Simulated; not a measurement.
# SiNH+ (doublet): the correlation ladder, cc-pVDZ, part 2 of 2

Gaussian basis; cc-pVDZ, core rule «outside noble gas», up to 6 orbitals frozen.

**9. CCSDTQ on ROHF**

in.yaml

```yaml
crystal:
  periodic: [false, false, false]
  atoms:
    - {symbol: Si, position_ang: [0.000000, 0.000000, 0.023261]}
    - {symbol: N, position_ang: [0.000000, 0.000000, -1.533674]}
    - {symbol: H, position_ang: [0.000000, 0.000000, 1.510413]}
basis:
  gaussian: {orbitals: cc-pVDZ}
total_charge: 1
magnetization: {spin_polarized: false, initial_magnetization: 1}
correlation: {method: ccsdtq, electrons: outside_noble_gas}
```

Run with:

```sh
$ dft run in.yaml --threads 2 --pin off --events-out ev --progress --plain --max-ram 24576MiB --backend cuda --devices 0, --max-vram 18GiB
```

Output, shortened:

```text
Functional definition: HF
  name "HF"
  cite "Fock, Z. Phys. 61, 126 (1930) doi:10.1007/BF01340294"
  parent pbe
[...]
663 factors; integrals over basis functions are off by at most 1.2e-7 eV
[...]
mean field -9346.96163837 eV, -343.4945046121 hartree, gradient 1.0e-6 eV, S^2 0.750000; 6 other end points of the search recorded, 0 dependent functions left out
[...]
determinant -9346.96163837 eV, -343.4945046121 hartree, with singles and doubles -9353.41098933 eV, -343.7315138880 hartree
determinant -9345.83392820 eV, -343.4530620274 hartree, with singles and doubles -9352.61752327 eV, -343.7023545482 hartree
6 core orbitals not correlated: weight in the atoms' cores, before any rotation towards them, 1.000 or more for the frozen orbitals, at most 0.000 for the correlated occupied ones
reference -9346.96163837 eV, -343.4945046121 hartree; 5, 4 occupied and 26, 27 virtual orbitals, 663 factors
second order -5.79033526 eV of doubles, -0.05021289 eV of singles
cycle   1  -6.04764818 eV  change   -2.1e-1 eV  update   1.3e-1
[...]
cycle  24  -6.82452792 eV  change    8.8e-8 eV  update   7.6e-7
Total energy: -9353.78616630 eV, -343.7453013875 hartree
```

Wall time 75 s (1 × H100 (card shared with other runs) with 2 threads of AMD EPYC 7R13, shared host); peak host memory 0.87 GiB.

From the report: correlation -6.8245 eV; T1 0.034; largest double amplitude 0.13.

**10. CCSDTQ on UHF**

Edit in.yaml of step 9 so:

```diff
@@ -9,3 +9,3 @@
 total_charge: 1
-magnetization: {spin_polarized: false, initial_magnetization: 1}
+magnetization: {spin_polarized: true, initial_magnetization: 1}
 correlation: {method: ccsdtq, electrons: outside_noble_gas}
```

The command is unchanged.

Output, shortened:

```text
Functional definition: HF
  name "HF"
  cite "Fock, Z. Phys. 61, 126 (1930) doi:10.1007/BF01340294"
  parent pbe
[...]
663 factors; integrals over basis functions are off by at most 1.2e-7 eV
[...]
mean field -9347.16586500 eV, -343.5020098020 hartree, gradient 2.2e-6 eV, S^2 1.068558; 14 other end points of the search recorded, 0 dependent functions left out
determinant -9347.16586500 eV, -343.5020098020 hartree, with singles and doubles -9353.41052476 eV, -343.7314968157 hartree
determinant -9346.41035977 eV, -343.4742454972 hartree, with singles and doubles -9352.60261208 eV, -343.7018065722 hartree
determinant -9344.15789909 eV, -343.3914690938 hartree, with singles and doubles -9349.17210019 eV, -343.5757375857 hartree
determinant -9344.02019352 eV, -343.3864085075 hartree, with singles and doubles -9349.20842013 eV, -343.5770723187 hartree
6 core orbitals not correlated: weight in the atoms' cores, before any rotation towards them, 1.000 or more for the frozen orbitals, at most 0.000 for the correlated occupied ones
reference -9347.16586500 eV, -343.5020098020 hartree; 5, 4 occupied and 26, 27 virtual orbitals, 663 factors
second order -5.13813293 eV of doubles, -0.00000000 eV of singles
cycle   1  -5.57540338 eV  change   -4.4e-1 eV  update   1.2e-1
[...]
cycle  25  -6.62074306 eV  change   -9.6e-9 eV  update   8.9e-7
Total energy: -9353.78660805 eV, -343.7453176217 hartree
```

It took 1.8 min on 1 × H100 (card shared with other runs) with 2 threads of AMD EPYC 7R13, shared host; peak host memory 0.87 GiB.

From the report: ⟨S²⟩ of the determinant 1.069 (pure doublet: 0.75); correlation -6.6207 eV; T1 0.081; largest double amplitude 0.14.

**11. CASSCF and MRCISD+Q, 9 electrons in 9 orbitals**

Edit in.yaml of step 10 so:

```diff
@@ -9,3 +9,3 @@
 total_charge: 1
-magnetization: {spin_polarized: true, initial_magnetization: 1}
-correlation: {method: ccsdtq, electrons: outside_noble_gas}
+magnetization: {spin_polarized: false, initial_magnetization: 1}
+correlation: {method: fic_mrcisd_q, electrons: outside_noble_gas, active_space: {window: {electrons: 9, orbitals: 9}, shells: [{species: H, l: s, shell: 1}, {species: "N", l: s, shell: 2}, {species: "N", l: p, shell: 2}, {species: Si, l: s, shell: 3}, {species: Si, l: p, shell: 3}]}}
```

Run with:

```sh
$ dft run in.yaml --threads 1 --pin off --events-out ev --progress --plain --max-ram 4096MiB --backend cpu
```

Output, shortened:

```text
Functional definition: HF
  name "HF"
  cite "Fock, Z. Phys. 61, 126 (1930) doi:10.1007/BF01340294"
  parent pbe
[...]
663 factors; integrals over basis functions are off by at most 1.2e-7 eV
[...]
mean field -9346.96163837 eV, -343.4945046121 hartree, gradient 1.0e-6 eV, S^2 0.750000; 5 other end points of the search recorded, 0 dependent functions left out
reference -9346.96163837 eV, -343.4945046121 hartree; 11, 10 occupied and 26, 27 virtual orbitals, 663 factors
state -9350.30667947 eV, -343.6174326051 hartree
contracted CI cycle   1: correlation 0.00000000 eV, 0.0000000000 hartree, residual 1.64e1 eV
contracted CI cycle   2: correlation -3.16821679 eV, -0.1164298196 hartree, residual 3.18e0 eV
contracted CI cycle   3: correlation -3.29327744 eV, -0.1210257136 hartree, residual 7.30e-1 eV
contracted CI cycle   4: correlation -3.30042952 eV, -0.1212885477 hartree, residual 1.89e-1 eV
contracted CI cycle   5: correlation -3.30086472 eV, -0.1213045411 hartree, residual 4.19e-2 eV
contracted CI cycle   6: correlation -3.30088632 eV, -0.1213053349 hartree, residual 1.01e-2 eV
contracted CI cycle   7: correlation -3.30088757 eV, -0.1213053809 hartree, residual 2.81e-3 eV
contracted CI cycle   8: correlation -3.30088767 eV, -0.1213053843 hartree, residual 7.05e-4 eV
state -9350.30667947 eV, -343.6174326051 hartree; corrected -9353.77093675 eV, -343.7447417119 hartree
Total energy: -9353.77093675 eV, -343.7447417119 hartree
Checks for a lower state left out: starts, orbital_swaps
```

Wall time 5.5 s (1 thread of AMD EPYC 7R13, shared host); peak memory 0.37 GiB.

From the report: 3,960 determinants; active occupations 1.99, 1.98, 1.94, 1.92, 0.98, 0.08, 0.06, 0.03, 0.01.

**12. CASSCF and NEVPT2, 9 electrons in 9 orbitals**

in.yaml

```yaml
crystal:
  periodic: [false, false, false]
  atoms:
    - {symbol: Si, position_ang: [0.000000, 0.000000, 0.023261]}
    - {symbol: N, position_ang: [0.000000, 0.000000, -1.533674]}
    - {symbol: H, position_ang: [0.000000, 0.000000, 1.510413]}
basis:
  gaussian: {orbitals: cc-pVDZ}
total_charge: 1
magnetization: {spin_polarized: false, initial_magnetization: 1}
correlation: {method: sc_nevpt2, electrons: outside_noble_gas, active_space: {window: {electrons: 9, orbitals: 9}, shells: [{species: H, l: s, shell: 1}, {species: "N", l: s, shell: 2}, {species: "N", l: p, shell: 2}, {species: Si, l: s, shell: 3}, {species: Si, l: p, shell: 3}]}}
```

Launched as before.

Output:

```text
Functional definition: HF
  name "HF"
  cite "Fock, Z. Phys. 61, 126 (1930) doi:10.1007/BF01340294"
  parent pbe
  exchange = exact_x
  correlation = 0
663 factors; integrals over basis functions are off by at most 1.2e-7 eV
mean field evaluation 1: about -9340.4041 eV, gradient 4.7e1 eV
mean field evaluation 2: about -9340.4075 eV, gradient 4.7e1 eV
mean field evaluation 4: about -9346.7165 eV, gradient 4.8e0 eV
mean field evaluation 8: about -9346.9616 eV, gradient 9.5e-2 eV
mean field evaluation 16: about -9346.9631 eV, gradient 3.3e-3 eV
mean field evaluation 32: about -9341.8097 eV, gradient 1.0e0 eV
mean field -9346.96163837 eV, -343.4945046121 hartree, gradient 1.0e-6 eV, S^2 0.750000; 5 other end points of the search recorded, 0 dependent functions left out
reference -9346.96163837 eV, -343.4945046121 hartree; 11, 10 occupied and 26, 27 virtual orbitals, 663 factors
state -9350.30667947 eV, -343.6174326051 hartree
state -9350.30667947 eV, -343.6174326051 hartree; corrected -9353.04096104 eV, -343.7179155995 hartree
Total energy: -9353.04096104 eV, -343.7179155995 hartree
Checks for a lower state left out: starts, orbital_swaps
```

It took 3.7 s on 1 thread of AMD EPYC 7R13, shared host.

From the report: 3,960 determinants; active occupations 1.99, 1.98, 1.94, 1.92, 0.98, 0.08, 0.06, 0.03, 0.01.

**13. How many determinants matter**

Natural occupations of the CASSCF valence state about the gap (report; correlated orbitals 1 to 9): 1.986, 1.976, 1.942, 1.924, 0.983, 0.078, 0.064, 0.033, 0.014. The count of effectively unpaired electrons, Σ n²(2 − n)², is 1.08; a single determinant of this spin has 1.

**14. The ladder**

The yardstick is UCCSDTQ, where the cluster series has nearly closed. Rows without a time come out of other runs: HF, MP2 and CCSD of CCSD(T), CCSDT of CCSDT(Q), CASSCF and MRCISD of the multireference runs.

| method | energy from the lowest RHF (kcal/mol) | from UCCSDTQ (kcal/mol) | time |
| --- | --- | --- | --- |
| RHF | 0.00 | +157.39 |  |
| UHF | -4.71 | +152.68 |  |
| RMP2 | -134.69 | +22.70 |  |
| UMP2 | -123.20 | +34.19 |  |
| CISD | -138.44 | +18.95 | 1.2 s |
| RCCSD | -148.80 | +8.59 |  |
| UCCSD | -149.02 | +8.37 |  |
| RCCSD(T) | -155.69 | +1.70 | 2.1 s |
| UCCSD(T) | -155.21 | +2.18 | 6 s |
| BCCD(T) | -155.53 | +1.86 | 3.2 s |
| RCCSDT | -156.65 | +0.74 |  |
| UCCSDT | -156.71 | +0.68 |  |
| RCCSDT(Q) | -157.35 | +0.04 | 11 s |
| UCCSDT(Q) | -157.66 | -0.27 | 13 s |
| RCCSDTQ | -157.38 | +0.01 | 75 s (GPU) |
| UCCSDTQ | -157.39 | 0 | 1.8 min (GPU) |
| CASSCF valence | -77.14 | +80.25 |  |
| NEVPT2 valence | -140.19 | +17.20 | 3.7 s |
| MRCISD valence | -153.26 | +4.13 |  |
| MRCISD+Q valence | -157.03 | +0.36 | 5.5 s |

Some runs used a GPU and others CPU threads alone; cost is compared among the CPU runs only.

Among the levels timed on like hardware, those that no quicker one beats, quickest first: CISD (1.2 s, +18.95 kcal/mol); RCCSD(T) (2.1 s, +1.70 kcal/mol); MRCISD+Q valence (5.5 s, +0.36 kcal/mol); RCCSDT(Q) (11 s, +0.04 kcal/mol).

**15. Summary of results**

What follows sums up all 2 parts.

```
                         quantity                                                            value
     UCCSDTQ below the RHF energy                                                       -6.8250 eV
                RMP2 from UCCSDTQ                                                  +22.70 kcal/mol
                UMP2 from UCCSDTQ                                                  +34.19 kcal/mol
               RCCSD from UCCSDTQ                                                   +8.59 kcal/mol
            RCCSD(T) from UCCSDTQ                                                   +1.70 kcal/mol
            UCCSD(T) from UCCSDTQ                                                   +2.18 kcal/mol
           RCCSDT(Q) from UCCSDTQ                                                   +0.04 kcal/mol
           UCCSDT(Q) from UCCSDTQ                                                   -0.27 kcal/mol
      NEVPT2 valence from UCCSDTQ                                                  +17.20 kcal/mol
    MRCISD+Q valence from UCCSDTQ                                                   +0.36 kcal/mol
levels within 1 kcal/mol (43 meV)  RCCSDT, UCCSDT, RCCSDT(Q), UCCSDT(Q), RCCSDTQ, MRCISD+Q valence
                    T1 diagnostic                                                            0.034
   effectively unpaired electrons                                                             1.08
```

RCCSD(T) lands +1.70 kcal/mol from the yardstick (1.1 % of the correlation energy). CCSD(T) misses by +1.70 kcal/mol on the restricted determinant and by +2.18 kcal/mol on the unrestricted one; the two need not hold the same state or core. One determinant dominates. Of the multireference levels listed MRCISD+Q valence comes nearest in total energy (+0.36 kcal/mol), which doesn't show that its space is the better one. These misses are within one basis, not against nature; the frozen cores of restricted and unrestricted runs differ, which can shift their rows.

RCCSDT(Q) reaches 0.04 kcal/mol from the reference in 11 s; the quickest level in the cost chart, CISD, takes 1.2 s and misses by 18.95 kcal/mol.
